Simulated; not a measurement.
SrTiO3 (cubic perovskite): measured values beside static-lattice DFT from the program (plane waves, PAW), each functional on its own relaxed cell.

Basis and source of the measured values:
- a, V: 0 K or low temperature; 0 K; cubic phase extrapolated to 0 K; as given in D. I. Bilc, R. Orlando, R. Shaltaf et al., Physical Review B (2008), arXiv:0805.0753
- gap: indirect; static lattice; as given in Anna Miglio, Véronique Brousseau-Couture, Emile Godbout et al., npj Computational Materials (2020), arXiv:2011.12765
- ε∞: temperature not stated; as given in Aleksandr Pishtshev, Physica B Condensed Matter (2010), arXiv:1006.0353
- C11, C12, C44: room temperature; 273 K; as given in Carl M Frostenson, Erik Jedvik Granhed, Vivekanand Shukla et al., Electronic Structure (2021), arXiv:2109.07393

```tsv
quantity	measured	HSE06	LDA	PBE	PBEsol	r²SCAN
a (Å)	3.890	3.895	3.855	3.937	3.891	3.908
V (Å³/atom)	11.77	11.82	11.46	12.20	11.79	11.93
gap (eV)	3.59	3.36	1.86	1.85	1.86	2.27
ε∞	5.20	–	6.30	–	6.31	5.64
C11 (GPa)	318	–	384	–	351	352
C12 (GPa)	103	–	111	–	104	108
C44 (GPa)	124	–	119	–	114	122
gap with spin–orbit coupling (eV)	3.59	3.33	–	1.83	1.84	2.25
```

Errors where the measurement is reduced to the static lattice: gap: HSE06 -6.3 %, LDA -48.2 %, PBE -48.5 %, PBEsol -48.2 %, r²SCAN -36.8 %.

Where the basis is not the static lattice, differences also hold thermal and zero-point effects, which the calculations leave out.

Unstable at this level: SrTiO3, cubic perovskite with LDA; SrTiO3, cubic perovskite with PBEsol; SrTiO3, cubic perovskite with r²SCAN. All cells were relaxed under the symmetry of their starts (and spin orders); stability against distortions was not tested throughout. Rows with no word on spin ran without spin polarisation. Scalar-relativistic: spin–orbit coupling is off unless named, which matters more the heavier the elements.

Potentials: the earlier of the program's two PAW sets. The files were generated under PBE; for other functionals the program regenerates the frozen cores, and for LDA and PBEsol the local potential too.

The program is a plane-wave DFT code.
